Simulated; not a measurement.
In DFT-r²SCAN with PAW potentials, SnTe in the rock salt structure (Fm-3m) relaxes to a = 6.376 Å. Sn has 6 nearest neighbours from 3.19 Å (octahedral); Te has 6 nearest neighbours from 3.19 Å (octahedral). Against the elements it lies at -0.26 eV/atom, with no fitted shifts.

It is gapped at this level: 0.14 eV (direct). The valence maximum lies at L and the conduction minimum at L (4 equivalent valleys). The screened hybrid HSE06 puts the gap at 0.25 eV. Gap from r²SCAN with spin–orbit coupling: 0.09 eV. Electrons at the band edge weigh 0.065, 0.12, 0.12 mₑ (principal values). The hole mass is 0.018, 0.018, 0.068 mₑ (principal values).

An equation-of-state fit gives a bulk modulus of 43.8 GPa. The relaxed-ion elastic constants in GPa are C11 = 126, C12 = 3.7, C44 = 18.4. The elastic constants imply a Debye temperature near 227 K. Bader charges are Sn +0.70, Te -0.70 e.

Measured, for comparison: gap (eV) 0.30 [bulk gap, ARPES or transport; 0 K or low temperature; 4 K; as given in Yoichi Ando, Journal of the Physical Society of Japan (2013), arXiv:1304.5693] against 0.14 (0.09 with spin–orbit coupling); HSE06 0.25; a (Å) 6.316 [room temperature; as given in Ayanesh Maiti, Ankita Singh, Kartik K. Iyer et al., Applied Physics Letters (2022), arXiv:2109.01420] against 6.376; B₀ (GPa) 37.8 [temperature not stated; as given in Cormac Toher, Corey Oses, Jose J. Plata et al., Physical Review Materials (2017), arXiv:1611.05714] against 43.8. The calculation is for a static lattice.

Symmetry was held in the r²SCAN relaxation. At this level the phase is dynamically unstable (imaginary phonons). The references are the lowest solids computed at this level, not always the standard phases. Spin–orbit coupling is left out wherever it is not named.

Potentials: the earlier of the program's two PAW sets. The files were generated under PBE; for other functionals the program regenerates the frozen cores, and for LDA and PBEsol the local potential too.
